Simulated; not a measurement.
Results of LDA (plane waves, PAW) for rock-salt SrSe.

Run with plane-wave cutoff 520 eV, 10×10×10 k mesh, Fermi–Dirac smearing 0.01 eV, scalar-relativistic PAW data made under PBE.

A third-order Birch–Murnaghan fit to the energies gives V0 = 28.684 Å³/atom, B0 = 50.0 GPa, B′ = 4.3.

```csv
V (Å³/atom),P (GPa)
26.964,(withheld)
27.537,(withheld)
28.111,1.05
28.685,0.00
29.258,-0.95
29.832,(withheld)
30.406,-2.57
```

Estimate the withheld pressures from this fit; the answers are the runs' own values.


- 26.964, P (GPa): 3.53
- 27.537, P (GPa): 2.23
- 29.832, P (GPa): -1.80

The formula P = (3/2) B0 (x^(7/3) − x^(5/3)) [1 + (3/4)(B′ − 4)(x^(2/3) − 1)] with x = V0/V meets the computed pressures within 0.01 GPa when these rounded values are put in.

Measured, for comparison: equilibrium volume per atom 30.28 Å³/atom (room temperature, no zero-point or thermal correction; as tabulated in Lucero et al. (2012), arXiv:1111.4515). Computed (rounded) less measured: equilibrium volume per atom -5.3 %.

It cost roughly 28 core-seconds of CPU time.

The program is a quantum-chemistry and plane-wave code.
